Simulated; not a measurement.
Computed properties of Rh

Rh:
```
Rh
1.0
    0.00000     1.89411     1.89411
    1.89411     0.00000     1.89411
    1.89411     1.89411     0.00000
Rh
1
Direct
  0.00000   0.00000   0.00000
```

Space group Fm-3m (No. 225), fcc (Cu type); conventional cell a = b = c = 3.7882 Å, α = β = γ = 90.00°.

Method: r²SCAN+D4 in a plane-wave PAW code. Structure relaxed to zero pressure with the same functional. Other levels are named where they apply.

### Cell and energy

```yaml
volume_per_atom: 13.59 Å³
density: 12.57 g/cm³
```

### Electronic structure

```yaml
electronic_character: metallic (no gap)
Density of states at the Fermi level: 1.2 states/eV per atom (mean over ±0.08 eV)
```

### Mechanics

```yaml
Bulk modulus (Birch–Murnaghan fit): 2920 kbar
Pressure derivative B′: 5.1
Elastic constants (relaxed ions, GPa): C11 = 459, C12 = 208, C44 = 203
mechanical_stability: stable (all eigenvalues of C positive)
hill_bulk_and_shear_moduli: 292 and 168 GPa
Young's modulus: 422 GPa
Poisson's ratio: 0.26
debye_temperature_from_the_elastic_constants: 506 K
```

Measured values beside these (the calculation is for a static lattice, so differences also hold thermal and zero-point effects unless the basis says static lattice):

| quantity | measured | r²SCAN+D4 | basis and source |
|---|---|---|---|
| a (Å) | 3.794 | 3.788 | static lattice; 0 K; static lattice: zero-point anharmonic expansion removed; as given in Daniel Mejia-Rodriguez, S. B. Trickey, Physical review. B. (2018), arXiv:1807.09216 |
| B₀ (GPa) | 271 | 292 | static lattice; 0 K; corrected for temperature and zero-point phonon effects; as given in H. Levämäki, M. P. J. Punkkinen, K. Kokko et al., Physical Review B (2014), arXiv:1402.3671 |
| C11 (GPa) | 413 | 459 | temperature not stated; as given in Michael J. Mehl, Dimitrios A. Papaconstantopoulos, Physical review. B, Condensed matter (1996), arXiv:mtrl-th/9602003 |
| C12 (GPa) | 194 | 208 | temperature not stated; as given in Michael J. Mehl, Dimitrios A. Papaconstantopoulos, Physical review. B, Condensed matter (1996), arXiv:mtrl-th/9602003 |
| C44 (GPa) | 184 | 203 | temperature not stated; as given in Michael J. Mehl, Dimitrios A. Papaconstantopoulos, Physical review. B, Condensed matter (1996), arXiv:mtrl-th/9602003 |

Symmetry was held in the r²SCAN+D4 relaxation. The run is not spin-polarised. The pairwise dispersion correction was not fitted to metals. As this level gives no gap, shear constants depend on the k-mesh and smearing (Fermi–Dirac, 0.1 eV here). On the denser mesh and wider smearing of the elastic run this cell carries a stress of 0.4 GPa. Scalar-relativistic: spin–orbit coupling is off unless named, which matters more the heavier the elements.

Potentials: the later of the program's two PAW sets.
